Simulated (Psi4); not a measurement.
**B3LYP/6-31G(d) (Cartesian functions) run of C2H2O (SMILES C=C=O)**

What is the vertical ionisation energy of C2H2O at B3LYP/6-31G* (Cartesian functions)? 

The calculation is run with Psi4 1.11.

6 further runs of the same task are left out: 5 that didn't finish, 1 set aside as unsound or not needed.

**The experiment to reproduce.**

NIST CCCBDB quotes, for the gas: dipole moment 1.42 D.

The runs below are set against these values where they give the same quantity.

**1. The molecule**

C2H2O has 5 atoms, charge 0, and is taken as a singlet. SMILES: `C=C=O`. The shape is that of a PBE0-D4/def2-TZVP optimisation.

Bond lengths: C1–C2 1.307 Å, C2–O3 1.156 Å, C1–H4 1.080 Å, C1–H5 1.080 Å. Angles: C1–C2–O3 180.0°, C2–C1–H4 119.5°, C2–C1–H5 119.5°, H4–C1–H5 121.1°.

**2. Energy and gradient at B3LYP/6-31G(d) (Cartesian functions)**

Input file c2h2o.dat:

```
memory 1.6 GB

molecule geom {
  0 1
  C     -0.361800     0.279000    -0.270700
  C      0.535300    -0.429800     0.362500
  O      1.329000    -1.057000     0.922700
  H     -1.204100    -0.217300    -0.729100
  H     -0.248500     1.351400    -0.326800
  units angstrom
  symmetry c1
  no_reorient
  no_com
}

set {
  puream               false
  e_convergence        1e-09
  d_convergence        1e-08
  scf_type             pk
  dft_radial_points    99
  dft_spherical_points 590
}

result, w = gradient('b3lyp/6-31G*', return_wfn=True)
oeprop(w, 'MULLIKEN_CHARGES', 'LOWDIN_CHARGES', 'QUADRUPOLE')
```

The run is started by

```bash
psi4 -i c2h2o.dat -o c2h2o.out -n 1
```

c2h2o.out, shortened:

```text
[...]
  Running in c1 symmetry.
[...]
  Nuclear repulsion =   58.789494011643441
[...]
  Multiplicity = 1
[...]
  Nalpha       = 11
  Nbeta        = 11
[...]
    Number of basis functions: 49
[...]
   @RKS iter   1:  -152.42562893810580   -2.69601e-01   1.25427e-02 DIIS/ADIIS
[...]
   @RKS iter  10:  -152.59791245466653   -3.72324e-12   5.35633e-09 DIIS
[...]
    Orbital Energies [Eh]
    ---------------------
    Doubly Occupied:
       1A    -19.215660     2A    -10.310275     3A    -10.192052
       4A     -1.121436     5A     -0.775423     6A     -0.537248
       7A     -0.486225     8A     -0.485692     9A     -0.449835
      10A     -0.405952    11A     -0.239220
[...]
  @RKS Final Energy:  -152.59791245466653
   => Energetics <=
    Nuclear Repulsion Energy =             58.7894940116434412
    One-Electron Energy =                -322.6367896028672817
    Two-Electron Energy =                 127.5246030063845524
    DFT Exchange-Correlation Energy =     -16.2752198698272643
    Empirical Dispersion Energy =           0.0000000000000000
    VV10 Nonlocal Energy =                  0.0000000000000000
    Total Energy =                       -152.5979124546665275
[...]
  -Total Gradient:
     Atom            X                  Y                   Z
    ------   -----------------  -----------------  -----------------
       1        0.005347437505    -0.004276953336     0.003778475643
       2        0.013863455469    -0.010936957152     0.009785059450
       3       -0.021970096817     0.017354063605    -0.015506999225
       4        0.001988369034    -0.000080420699     0.001229152611
       5        0.000770512913    -0.002059476038     0.000714084464
[...]
 Multipole Moments:
 ------------------------------------------------------------------------------------
     Multipole            Electronic (a.u.)      Nuclear  (a.u.)        Total (a.u.)
 ------------------------------------------------------------------------------------
 L = 1.  Multiply by 2.5417464519 to convert [e a0] to [Debye]
 Dipole X            :        -19.6931959           19.3137569           -0.3794390
 Dipole Y            :         15.8460587          -15.5462099            0.2998488
 Dipole Z            :        -13.2624872           12.9947017           -0.2677855
 Magnitude           :                                                    0.5528041
 L = 2.  Multiply by 1.3450342976 to convert [e a0^2] to [Debye ang]
 Quadrupole XX       :        -78.2128254           64.8012889          -13.4115365
 Quadrupole XY       :         48.9376230          -47.4890229            1.4486001
[...]
  Mulliken Charges: (a.u.)
   Center  Symbol    Alpha    Beta     Spin     Total
       1     C     3.25104  3.25104  0.00000 -0.50208
       2     C     2.76465  2.76465  0.00000  0.47070
       3     O     4.18189  4.18189  0.00000 -0.36379
       4     H     0.40121  0.40121  0.00000  0.19759
       5     H     0.40121  0.40121  0.00000  0.19757
   Total alpha = 11.00000, Total beta = 11.00000, Total charge =  0.00000
  Lowdin Charges: (a.u.)
   Center  Symbol    Alpha    Beta     Spin     Total
       1     C     3.25543  3.25543  0.00000 -0.51086
[...]
```

Wall time 15 s (1 thread of Intel Xeon Platinum 8259CL at 2.50GHz (Skylake/Cascade Lake), shared host); peak memory 0.59 GiB.

**3. The doublet cation at the same level**

Input file input.json:

```json
{
 "schema_name": "qcschema_input",
 "schema_version": 1,
 "molecule": {
  "schema_name": "qcschema_molecule",
  "schema_version": 2,
  "symbols": ["C", "C", "O", "H", "H"],
  "geometry": [-0.68370291, 0.52723359, -0.51154886, 1.01157039, -0.81220429, 0.68502572, 2.51144602, -1.99744051, 1.7436503, -2.27541923, -0.41063749, -1.37779932, -0.46959694, 2.55377588, -0.6175625],
  "molecular_charge": 1,
  "molecular_multiplicity": 2,
  "fix_symmetry": "c1",
  "fix_com": true,
  "fix_orientation": true
 },
 "driver": "gradient",
 "model": {
  "method": "b3lyp",
  "basis": "6-31G*"
 },
 "keywords": {
  "reference": "uks",
  "puream": false,
  "e_convergence": 1e-09,
  "d_convergence": 1e-08,
  "scf_type": "pk",
  "dft_radial_points": 99,
  "dft_spherical_points": 590,
  "maxiter": 100,
  "scf_properties": ["WIBERG_LOWDIN_INDICES", "MULLIKEN_CHARGES", "MAYER_INDICES"]
 }
}
```

The run is started by

```bash
psi4 --qcschema input.json -n 1 --memory 1600MB
```

stdout, shortened:

```text
[...]
  Running in c1 symmetry.
[...]
  Nuclear repulsion =   58.789494032139807
[...]
  Multiplicity = 2
[...]
  Nalpha       = 11
  Nbeta        = 10
[...]
    Number of basis functions: 49
[...]
   @UKS iter   1:  -152.19078663696754   -3.47585e-02   7.39934e-03 ADIIS/DIIS
[...]
   @UKS iter  13:  -152.24594653863431   -6.25278e-13   2.30498e-09 DIIS
[...]
   @S^2 Observed:                7.587497217E-01
[...]
  @UKS Final Energy:  -152.24594653863431
   => Energetics <=
    Nuclear Repulsion Energy =             58.7894940321398067
    One-Electron Energy =                -315.4609866676271963
    Two-Electron Energy =                 120.4077192469349171
    DFT Exchange-Correlation Energy =     -15.9821731500818807
    Empirical Dispersion Energy =           0.0000000000000000
    VV10 Nonlocal Energy =                  0.0000000000000000
    Total Energy =                       -152.2459465386343425
[...]
 Multipole Moments:
 ------------------------------------------------------------------------------------
     Multipole            Electronic (a.u.)      Nuclear  (a.u.)        Total (a.u.)
 ------------------------------------------------------------------------------------
 L = 1.  Multiply by 2.5417464519 to convert [e a0] to [Debye]
 Dipole X            :        -19.3659902           19.3137569           -0.0522333
 Dipole Y            :         15.5745709          -15.5462099            0.0283610
 Dipole Z            :        -13.0605215           12.9947017           -0.0658197
 Magnitude           :                                                    0.0886843
[...]
  -Total Gradient:
     Atom            X                  Y                   Z
    ------   -----------------  -----------------  -----------------
       1        0.042302117603    -0.033475337946     0.029860751478
       2       -0.075808638661     0.059917325874    -0.053506728499
       3        0.024853889333    -0.019646304408     0.017541825334
       4        0.008269710461     0.003065664373     0.004713374884
       5        0.000382579453    -0.009861075693     0.001390535702
[...]
```

The result, in JSON:

```text
{
 "driver": "gradient",
 "model": {
  "method": "b3lyp",
  "basis": "6-31G*"
 },
 "success": true,
 "return_result": [0.04230211760269967, -0.033475337946354364, 0.02986075147761033, -0.07580863866131504, 0.05991732587415485, -0.05350672849913138, 0.0248538893327111, -0.019646304408007353, 0.01754182533441967, 0.00826971046053096, 0.0030656643729507216, 0.00471337488358517, 0.00038257945271735413, -0.009861075692634114, 0.0013905357018341273],
 "properties": {
  "calcinfo_nbasis": 49,
  "calcinfo_nmo": 49,
  "calcinfo_nalpha": 11,
  "calcinfo_nbeta": 10,
  "calcinfo_natom": 5,
  "nuclear_repulsion_energy": 58.78949403213981,
  "return_energy": -152.2459465386343,
  "return_gradient": [0.04230211760269967, -0.033475337946354364, 0.02986075147761033, -0.07580863866131504, 0.05991732587415485, -0.05350672849913138, 0.0248538893327111, -0.019646304408007353, 0.01754182533441967, 0.00826971046053096, 0.0030656643729507216, 0.00471337488358517, 0.00038257945271735413, -0.009861075692634114, 0.0013905357018341273],
  "scf_one_electron_energy": -315.4609866676272,
  "scf_two_electron_energy": 120.40771924693492,
  "scf_xc_energy": -15.98217315008188,
  "scf_dipole_moment": [-0.05223333906685568, 0.02836099746575016, -0.06581971626646421],
  "scf_total_energy": -152.2459465386343,
  "scf_total_gradient": [0.04230211760269967, -0.033475337946354364, 0.02986075147761033, -0.07580863866131504, 0.05991732587415485, -0.05350672849913138, 0.0248538893327111, -0.019646304408007353, 0.01754182533441967, 0.00826971046053096, 0.0030656643729507216, 0.00471337488358517, 0.00038257945271735413, -0.009861075692634114, 0.0013905357018341273],
  "scf_iterations": 13
 }
}
```

Wall time 22 s (1 thread of Intel Xeon Platinum 8259CL at 2.50GHz (Skylake/Cascade Lake), shared host); peak memory 0.6 GiB.

**4. What came out**

At B3LYP/6-31G* (Cartesian functions):

| quantity | value |
| --- | --- |
| singlet C2H2O: total energy | -152.59791 Eh |
| singlet C2H2O: dipole moment | 1.41 D |
| singlet C2H2O: HOMO energy | -6.51 eV |
| singlet C2H2O: LUMO energy | -0.84 eV |
| singlet C2H2O: HOMO–LUMO gap | 5.67 eV |
| singlet C2H2O: largest force on an atom | 1.646 eV/Å |
| doublet cation: total energy | -152.24595 Eh |
| doublet cation: HOMO energy (highest over α and β) | -16.33 eV |
| doublet cation: LUMO energy (lowest over α and β) | -12.63 eV |
| doublet cation: ⟨S²⟩ | 0.759 |
| doublet cation: largest force on an atom | 5.680 eV/Å |
| vertical ionisation energy (to the doublet cation) | 9.577 eV |

In words: Removing an electron at fixed nuclei costs 9.58 eV (221 kcal/mol). The largest force (singlet C2H2O) is 1.65 eV/Å: the shape isn't a stationary point for this species at this level. The negative HOMO energy of the first species, 6.51 eV, lies 3.07 eV below that difference. Mulliken charges (singlet C2H2O) run from -0.50 on C1 to +0.47 on C2. At B3LYP/6-31G*: Experiment gives 1.42 D for the dipole moment (NIST CCCBDB), so the computed value is 0.01 D (1.1 %) too low. Mulliken charges (doublet cation) run from -0.24 on C1 to +0.65 on C2; they depend strongly on the basis.
